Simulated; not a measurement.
# BNH (quartet): correlated methods under varied settings at distance B1–H3 = 1.061 Å, part 2 of 2

Gaussian basis; the settings change from run to run.

**8. CCSD(T) on UHF/6-31++G****

The input, in.yaml:

```yaml
crystal:
  periodic: [false, false, false]
  atoms:
    - {symbol: B, position_ang: [0.000000, -0.180742, 0.776407]}
    - {symbol: N, position_ang: [0.000000, 0.091911, -0.701582]}
    - {symbol: H, position_ang: [0.000000, 0.661379, 1.421817]}
basis:
  gaussian: {orbitals: "6-31++G**"}
magnetization: {spin_polarized: true, initial_magnetization: 3}
correlation: {method: ccsd_t, electrons: outside_noble_gas}
```

Started as:

```bash
$ dft run in.yaml --threads 1 --pin off --events-out ev --progress --plain --max-ram 2393MiB
```

Output:

```text
Functional definition: HF
  name "HF"
  cite "Fock, Z. Phys. 61, 126 (1930) doi:10.1007/BF01340294"
  parent pbe
  exchange = exact_x
  correlation = 0
396 factors; integrals over basis functions are off by at most 1.3e-3 eV
mean field evaluation 1: about -2163.7725 eV, gradient 1.0e1 eV
mean field evaluation 2: about -2163.7743 eV, gradient 1.0e1 eV
mean field evaluation 4: about -2165.0395 eV, gradient 1.4e0 eV
mean field evaluation 8: about -2165.1343 eV, gradient 1.7e-1 eV
mean field evaluation 16: about -2165.0382 eV, gradient 1.4e0 eV
mean field evaluation 32: about -2163.3376 eV, gradient 1.1e0 eV
mean field evaluation 64: about -2162.7330 eV, gradient 6.7e-1 eV
mean field evaluation 96: about -2162.8638 eV, gradient 4.2e-4 eV
mean field -2165.13598921 eV, -79.5672800218 hartree, gradient 5.8e-6 eV, S^2 3.760971; 5 other end points of the search recorded, 0 dependent functions left out
determinant -2165.13598921 eV, -79.5672800218 hartree, with singles and doubles -2170.08802762 eV, -79.7492640764 hartree
determinant -2163.40275897 eV, -79.5035849853 hartree, with singles and doubles -2168.60897113 eV, -79.6949097530 hartree
determinant -2162.86380795 eV, -79.4837789003 hartree, with singles and doubles -2168.04876189 eV, -79.6743224433 hartree
determinant -2162.70057980 eV, -79.4777803767 hartree, with singles and doubles -2167.82203741 eV, -79.6659904724 hartree
2 core orbitals not correlated: weight in the atoms' cores, before any rotation towards them, 1.000 or more for the frozen orbitals, at most 0.000 for the correlated occupied ones
reference -2165.13598921 eV, -79.5672800218 hartree; 6, 3 occupied and 36, 39 virtual orbitals, 396 factors
second order -4.18918984 eV of doubles, -0.00000000 eV of singles
cycle   1  -4.95733005 eV  change   -2.3e-1 eV  update   2.0e-2
cycle   2  -4.97501257 eV  change   -1.8e-2 eV  update   6.9e-3
cycle   3  -4.98039518 eV  change   -5.4e-3 eV  update   3.3e-3
cycle   4  -4.98228685 eV  change   -1.9e-3 eV  update   1.7e-3
cycle   5  -4.98284088 eV  change   -5.5e-4 eV  update   1.1e-3
cycle   6  -4.98325012 eV  change   -4.1e-4 eV  update   7.7e-4
cycle   7  -4.98335230 eV  change   -1.0e-4 eV  update   4.6e-4
cycle   8  -4.98327789 eV  change    7.4e-5 eV  update   2.0e-4
cycle   9  -4.98325006 eV  change    2.8e-5 eV  update   7.8e-5
cycle  10  -4.98325620 eV  change   -6.1e-6 eV  update   3.1e-5
cycle  11  -4.98326333 eV  change   -7.1e-6 eV  update   1.2e-5
cycle  12  -4.98326619 eV  change   -2.9e-6 eV  update   4.7e-6
perturbative correction -0.10971868 eV, -0.0040320871 hartree
Total energy: -2170.22897409 eV, -79.7544437637 hartree
```

Wall time 1.4 s (1 thread of Arm Neoverse V1, shared host).

From the report: ⟨S²⟩ of the determinant 3.761 (pure quartet: 3.75); correlation -5.0930 eV; T1 0.020; largest double amplitude 0.02.

**9. MRCISD+Q(relaxed)(7,6)/cc-pVDZ**

The input, in.yaml:

```yaml
crystal:
  periodic: [false, false, false]
  atoms:
    - {symbol: B, position_ang: [0.000000, -0.180742, 0.776407]}
    - {symbol: N, position_ang: [0.000000, 0.091911, -0.701582]}
    - {symbol: H, position_ang: [0.000000, 0.661379, 1.421817]}
basis:
  gaussian: {orbitals: cc-pVDZ}
magnetization: {spin_polarized: false, initial_magnetization: 3}
hamiltonian: {pseudopotentials: {relativity: none}}
correlation: {method: fic_mrcisd_q_relaxed, electrons: outside_noble_gas, active_space: {window: {electrons: 7, orbitals: 6}, states: [{multiplicity: 4, weights: [0.5, 1, 1, 1]}, {multiplicity: 6, weights: [1]}], root: 2}}
accuracy: high
```

Same command.

Output:

```text
Functional definition: HF
  name "HF"
  cite "Fock, Z. Phys. 61, 126 (1930) doi:10.1007/BF01340294"
  parent pbe
  exchange = exact_x
  correlation = 0
673 factors; integrals over basis functions are off by at most 3.1e-9 eV
mean field evaluation 1: about -2163.6076 eV, gradient 1.1e1 eV
mean field evaluation 2: about -2163.6089 eV, gradient 1.1e1 eV
mean field evaluation 4: about -2164.9313 eV, gradient 1.5e0 eV
mean field evaluation 8: about -2164.9765 eV, gradient 2.0e-1 eV
mean field evaluation 16: about -2164.8338 eV, gradient 2.2e0 eV
mean field -2164.97872935 eV, -79.5615008283 hartree, gradient 3.7e-8 eV, S^2 3.750000; 2 other end points of the search recorded, 0 dependent functions left out
reference -2164.97872935 eV, -79.5615008283 hartree; 8, 5 occupied and 25, 28 virtual orbitals, 673 factors
state -2164.84223023 eV, -79.5564845782 hartree
state -2163.73397026 eV, -79.5157567756 hartree
state -2162.56900522 eV, -79.4729451000 hartree
state -2162.48090522 eV, -79.4697074847 hartree
contracted CI cycle   1: correlation 0.00000000 eV, 0.0000000000 hartree, residual 1.99e1 eV
contracted CI cycle   2: correlation -4.76019821 eV, -0.1749340577 hartree, residual 3.28e0 eV
contracted CI cycle   3: correlation -4.91726197 eV, -0.1807060445 hartree, residual 9.32e-1 eV
contracted CI cycle   4: correlation -4.92910390 eV, -0.1811412273 hartree, residual 3.86e-1 eV
contracted CI cycle   5: correlation -4.93156313 eV, -0.1812316021 hartree, residual 1.11e-1 eV
contracted CI cycle   6: correlation -4.93177066 eV, -0.1812392287 hartree, residual 5.00e-2 eV
contracted CI cycle   7: correlation -4.93181435 eV, -0.1812408345 hartree, residual 1.83e-2 eV
contracted CI cycle   8: correlation -4.93182017 eV, -0.1812410485 hartree, residual 8.06e-3 eV
contracted CI cycle   9: correlation -4.93182142 eV, -0.1812410944 hartree, residual 3.34e-3 eV
contracted CI cycle  10: correlation -4.93182161 eV, -0.1812411014 hartree, residual 1.26e-3 eV
contracted CI cycle  11: correlation -4.93182164 eV, -0.1812411023 hartree, residual 4.13e-4 eV
contracted CI cycle  12: correlation -4.93182164 eV, -0.1812411024 hartree, residual 1.83e-4 eV
contracted CI cycle  13: correlation -4.93182164 eV, -0.1812411024 hartree, residual 8.38e-5 eV
contracted CI cycle  14: correlation -4.93182164 eV, -0.1812411024 hartree, residual 3.43e-5 eV
contracted CI cycle  15: correlation -4.93182164 eV, -0.1812411024 hartree, residual 1.32e-5 eV
contracted CI cycle  16: correlation -4.93182164 eV, -0.1812411024 hartree, residual 4.79e-6 eV
contracted CI cycle  17: correlation -4.93182164 eV, -0.1812411024 hartree, residual 1.89e-6 eV
state -2164.84223023 eV, -79.5564845782 hartree; corrected -2170.14706772 eV, -79.7514337602 hartree
contracted CI cycle   1: correlation 0.00000000 eV, 0.0000000000 hartree, residual 1.94e1 eV
contracted CI cycle   2: correlation -4.63389107 eV, -0.1702923558 hartree, residual 3.17e0 eV
contracted CI cycle   3: correlation -4.78536418 eV, -0.1758588901 hartree, residual 1.07e0 eV
contracted CI cycle   4: correlation -4.80072820 eV, -0.1764235073 hartree, residual 4.20e-1 eV
contracted CI cycle   5: correlation -4.80370728 eV, -0.1765329865 hartree, residual 1.23e-1 eV
contracted CI cycle   6: correlation -4.80399164 eV, -0.1765434364 hartree, residual 5.32e-2 eV
contracted CI cycle   7: correlation -4.80405281 eV, -0.1765456843 hartree, residual 2.57e-2 eV
contracted CI cycle   8: correlation -4.80406441 eV, -0.1765461106 hartree, residual 9.57e-3 eV
contracted CI cycle   9: correlation -4.80406616 eV, -0.1765461750 hartree, residual 4.78e-3 eV
contracted CI cycle  10: correlation -4.80406655 eV, -0.1765461894 hartree, residual 1.91e-3 eV
contracted CI cycle  11: correlation -4.80406665 eV, -0.1765461929 hartree, residual 9.95e-4 eV
contracted CI cycle  12: correlation -4.80406667 eV, -0.1765461936 hartree, residual 4.33e-4 eV
contracted CI cycle  13: correlation -4.80406667 eV, -0.1765461938 hartree, residual 2.31e-4 eV
contracted CI cycle  14: correlation -4.80406667 eV, -0.1765461939 hartree, residual 1.08e-4 eV
contracted CI cycle  15: correlation -4.80406667 eV, -0.1765461939 hartree, residual 4.17e-5 eV
contracted CI cycle  16: correlation -4.80406667 eV, -0.1765461939 hartree, residual 1.63e-5 eV
contracted CI cycle  17: correlation -4.80406667 eV, -0.1765461939 hartree, residual 7.22e-6 eV
state -2163.73397026 eV, -79.5157567756 hartree; corrected -2168.89168233 eV, -79.7052991980 hartree
contracted CI cycle   1: correlation 0.00000000 eV, 0.0000000000 hartree, residual 1.98e1 eV
contracted CI cycle   2: correlation -4.81344368 eV, -0.1768907926 hartree, residual 3.35e0 eV
contracted CI cycle   3: correlation -4.98734930 eV, -0.1832817061 hartree, residual 1.05e0 eV
contracted CI cycle   4: correlation -5.00248570 eV, -0.1838379588 hartree, residual 4.66e-1 eV
contracted CI cycle   5: correlation -5.00655688 eV, -0.1839875718 hartree, residual 1.52e-1 eV
contracted CI cycle   6: correlation -5.00709679 eV, -0.1840074130 hartree, residual 8.83e-2 eV
contracted CI cycle   7: correlation -5.00724129 eV, -0.1840127234 hartree, residual 4.30e-2 eV
contracted CI cycle   8: correlation -5.00730021 eV, -0.1840148886 hartree, residual 3.61e-2 eV
contracted CI cycle   9: correlation -5.00737540 eV, -0.1840176518 hartree, residual 5.69e-2 eV
contracted CI cycle  10: correlation -5.00754663 eV, -0.1840239444 hartree, residual 7.23e-2 eV
contracted CI cycle  11: correlation -5.00776600 eV, -0.1840320062 hartree, residual 5.83e-2 eV
contracted CI cycle  12: correlation -5.00783803 eV, -0.1840346532 hartree, residual 2.61e-2 eV
contracted CI cycle  13: correlation -5.00785102 eV, -0.1840351307 hartree, residual 1.39e-2 eV
contracted CI cycle  14: correlation -5.00785467 eV, -0.1840352648 hartree, residual 5.82e-3 eV
contracted CI cycle  15: correlation -5.00785529 eV, -0.1840352873 hartree, residual 2.80e-3 eV
contracted CI cycle  16: correlation -5.00785544 eV, -0.1840352928 hartree, residual 1.26e-3 eV
contracted CI cycle  17: correlation -5.00785546 eV, -0.1840352938 hartree, residual 5.63e-4 eV
contracted CI cycle  18: correlation -5.00785547 eV, -0.1840352941 hartree, residual 2.12e-4 eV
contracted CI cycle  19: correlation -5.00785547 eV, -0.1840352941 hartree, residual 7.97e-5 eV
contracted CI cycle  20: correlation -5.00785547 eV, -0.1840352941 hartree, residual 3.58e-5 eV
contracted CI cycle  21: correlation -5.00785547 eV, -0.1840352941 hartree, residual 1.70e-5 eV
state -2162.56900522 eV, -79.4729451000 hartree; corrected -2167.97806596 eV, -79.6717244156 hartree
contracted CI cycle   1: correlation 0.00000000 eV, 0.0000000000 hartree, residual 1.99e1 eV
contracted CI cycle   2: correlation -4.91526076 eV, -0.1806325014 hartree, residual 3.33e0 eV
contracted CI cycle   3: correlation -5.08503639 eV, -0.1868716406 hartree, residual 9.98e-1 eV
contracted CI cycle   4: correlation -5.09901235 eV, -0.1873852475 hartree, residual 4.46e-1 eV
contracted CI cycle   5: correlation -5.10266573 eV, -0.1875195069 hartree, residual 1.44e-1 eV
contracted CI cycle   6: correlation -5.10325500 eV, -0.1875411621 hartree, residual 9.96e-2 eV
contracted CI cycle   7: correlation -5.10343860 eV, -0.1875479094 hartree, residual 4.87e-2 eV
contracted CI cycle   8: correlation -5.10350843 eV, -0.1875504754 hartree, residual 3.53e-2 eV
contracted CI cycle   9: correlation -5.10354392 eV, -0.1875517799 hartree, residual 2.66e-2 eV
contracted CI cycle  10: correlation -5.10356657 eV, -0.1875526122 hartree, residual 2.06e-2 eV
contracted CI cycle  11: correlation -5.10357573 eV, -0.1875529486 hartree, residual 1.17e-2 eV
contracted CI cycle  12: correlation -5.10357838 eV, -0.1875530462 hartree, residual 5.50e-3 eV
contracted CI cycle  13: correlation -5.10357901 eV, -0.1875530694 hartree, residual 2.25e-3 eV
contracted CI cycle  14: correlation -5.10357912 eV, -0.1875530732 hartree, residual 1.01e-3 eV
contracted CI cycle  15: correlation -5.10357913 eV, -0.1875530738 hartree, residual 4.36e-4 eV
contracted CI cycle  16: correlation -5.10357914 eV, -0.1875530740 hartree, residual 1.64e-4 eV
contracted CI cycle  17: correlation -5.10357914 eV, -0.1875530740 hartree, residual 6.16e-5 eV
contracted CI cycle  18: correlation -5.10357914 eV, -0.1875530740 hartree, residual 2.08e-5 eV
contracted CI cycle  19: correlation -5.10357914 eV, -0.1875530740 hartree, residual 8.44e-6 eV
contracted CI cycle  20: correlation -5.10357914 eV, -0.1875530740 hartree, residual 3.59e-6 eV
contracted CI cycle  21: correlation -5.10357914 eV, -0.1875530740 hartree, residual 1.41e-6 eV
state -2162.48090522 eV, -79.4697074847 hartree; corrected -2168.00585103 eV, -79.6727454984 hartree
state -2159.91965578 eV, -79.3755833038 hartree
contracted CI cycle   1: correlation 0.00000000 eV, 0.0000000000 hartree, residual 1.86e1 eV
contracted CI cycle   2: correlation -4.53479599 eV, -0.1666506787 hartree, residual 3.05e0 eV
contracted CI cycle   3: correlation -4.67812467 eV, -0.1719179107 hartree, residual 7.33e-1 eV
contracted CI cycle   4: correlation -4.68666486 eV, -0.1722317568 hartree, residual 1.79e-1 eV
contracted CI cycle   5: correlation -4.68725261 eV, -0.1722533562 hartree, residual 6.79e-2 eV
contracted CI cycle   6: correlation -4.68733520 eV, -0.1722563914 hartree, residual 2.09e-2 eV
contracted CI cycle   7: correlation -4.68734385 eV, -0.1722567091 hartree, residual 7.06e-3 eV
contracted CI cycle   8: correlation -4.68734486 eV, -0.1722567466 hartree, residual 2.59e-3 eV
contracted CI cycle   9: correlation -4.68734500 eV, -0.1722567515 hartree, residual 8.26e-4 eV
contracted CI cycle  10: correlation -4.68734501 eV, -0.1722567520 hartree, residual 3.11e-4 eV
contracted CI cycle  11: correlation -4.68734501 eV, -0.1722567521 hartree, residual 1.11e-4 eV
contracted CI cycle  12: correlation -4.68734501 eV, -0.1722567521 hartree, residual 3.30e-5 eV
contracted CI cycle  13: correlation -4.68734501 eV, -0.1722567521 hartree, residual 1.04e-5 eV
contracted CI cycle  14: correlation -4.68734501 eV, -0.1722567521 hartree, residual 3.81e-6 eV
state -2159.91965578 eV, -79.3755833038 hartree; corrected -2164.97212154 eV, -79.5612579958 hartree
Total energy: -2167.97806596 eV, -79.6717244156 hartree
```

Run time: 3.4 s. Hardware: 1 thread of Arm Neoverse V1, shared host.

From the report: 46 determinants; active occupations (of the averaged states) 1.99, 1.33, 1.21, 1.21, 0.78, 0.48.

**10. CCSD on ROHF/cc-pVDZ**

The input, in.yaml:

```yaml
crystal:
  periodic: [false, false, false]
  atoms:
    - {symbol: B, position_ang: [0.000000, -0.180742, 0.776407]}
    - {symbol: N, position_ang: [0.000000, 0.091911, -0.701582]}
    - {symbol: H, position_ang: [0.000000, 0.661379, 1.421817]}
basis:
  gaussian: {orbitals: cc-pVDZ}
magnetization: {spin_polarized: false, initial_magnetization: 3}
correlation: {method: ccsd, electrons: outside_noble_gas}
```

Same command.

Output:

```text
Functional definition: HF
  name "HF"
  cite "Fock, Z. Phys. 61, 126 (1930) doi:10.1007/BF01340294"
  parent pbe
  exchange = exact_x
  correlation = 0
311 factors; integrals over basis functions are off by at most 1.0e-3 eV
mean field evaluation 1: about -2163.6076 eV, gradient 1.1e1 eV
mean field evaluation 2: about -2163.6089 eV, gradient 1.1e1 eV
mean field evaluation 4: about -2164.9313 eV, gradient 1.5e0 eV
mean field evaluation 8: about -2164.9765 eV, gradient 2.0e-1 eV
mean field evaluation 16: about -2164.7945 eV, gradient 4.9e0 eV
mean field evaluation 32: about -2163.2411 eV, gradient 2.0e-1 eV
mean field evaluation 64: about -2162.5002 eV, gradient 1.2e-1 eV
mean field evaluation 96: about -2162.5617 eV, gradient 9.7e-3 eV
mean field -2164.97870799 eV, -79.5615000433 hartree, gradient 2.5e-6 eV, S^2 3.750000; 5 other end points of the search recorded, 0 dependent functions left out
mean field evaluation 128: about -2165.1249 eV, gradient 7.0e-1 eV
determinant -2164.97870799 eV, -79.5615000433 hartree, with singles and doubles -2169.99560910 eV, -79.7458677586 hartree
determinant -2163.24142618 eV, -79.4976561144 hartree, with singles and doubles -2168.55641316 eV, -79.6929782833 hartree
determinant -2162.56174901 eV, -79.4726784393 hartree, with singles and doubles -2167.95533422 eV, -79.6708890398 hartree
determinant -2162.50019450 eV, -79.4704163528 hartree, with singles and doubles -2167.74039645 eV, -79.6629902224 hartree
2 core orbitals not correlated: weight in the atoms' cores, before any rotation towards them, 1.000 or more for the frozen orbitals, at most 0.000 for the correlated occupied ones
reference -2164.97870799 eV, -79.5615000433 hartree; 6, 3 occupied and 25, 28 virtual orbitals, 311 factors
second order -4.10178916 eV of doubles, -0.10169891 eV of singles
cycle   1  -5.01724915 eV  change   -3.5e-4 eV  update   1.9e-3
cycle   2  -5.01827475 eV  change   -1.0e-3 eV  update   1.7e-3
cycle   3  -5.01819551 eV  change    7.9e-5 eV  update   7.5e-4
cycle   4  -5.01816139 eV  change    3.4e-5 eV  update   3.9e-4
cycle   5  -5.01855613 eV  change   -3.9e-4 eV  update   1.4e-4
cycle   6  -5.01870247 eV  change   -1.5e-4 eV  update   7.5e-5
cycle   7  -5.01858754 eV  change    1.1e-4 eV  update   3.4e-5
cycle   8  -5.01857132 eV  change    1.6e-5 eV  update   8.8e-6
cycle   9  -5.01857407 eV  change   -2.8e-6 eV  update   3.7e-6
Total energy: -2169.99728206 eV, -79.7459292387 hartree
```

It took 0.87 s on 1 thread of Arm Neoverse V1, shared host.

From the report: correlation -5.0186 eV; T1 0.023; largest double amplitude 0.03.

**11. All runs side by side**

Where basis and cores are those of an earlier UCCSDT(Q)/cc-pVDZ run (-2170.1290 eV), and the state is the same kind, the miss against it is given.

```tsv
level	correlated	functions	energy (eV)	from UCCSDT(Q) (meV)	time
NEVPT4(SD)(9,6)/cc-pVDZ	valence	33	-2169.9340		0.48 s
BCCD on UHF/cc-pVDZ	outside noble gas	33	-2169.9917	137.3	1 s
CCSD on UHF/cc-pVDZ	outside noble gas	33	-2170.0006	128.5	0.87 s
CCSD on ROHF/cc-pVDZ	all	33	-2170.0855		2 s
CCSDT(Q)/STO-3G (on PBE orbitals)	outside noble gas	11	-2138.6352		4.6 s
CASCI(3,7)/cc-pVDZ (excited root 1 of an average)		33	-2161.4030		0.39 s
CCSD(T) on UHF/6-31++G**	outside noble gas	44	-2170.2290		1.4 s
MRCISD+Q(relaxed)(7,6)/cc-pVDZ (excited root 2 of an average)	outside noble gas	33	-2167.9781		3.4 s
CCSD on ROHF/cc-pVDZ	outside noble gas	33	-2169.9973	131.8	0.87 s
```

**12. What came out**

What follows sums up all 2 parts.

| quantity | value |
| --- | --- |
| runs | 9 |
| quickest | CASCI(3,7)/cc-pVDZ (excited root 1 of an average), 0.39 s |
| slowest | CCSDT(Q)/STO-3G (on PBE orbitals), 4.6 s |

What this shows: Total energies in different bases, with other cores or another treatment of relativity can't be set against each other. CCSDT(Q)/STO-3G (on PBE orbitals) took 12 times as long as CASCI(3,7)/cc-pVDZ (excited root 1 of an average); the jobs differ in more than the method. Among the correlated runs with a miss given, it spans +128 to +137 meV.
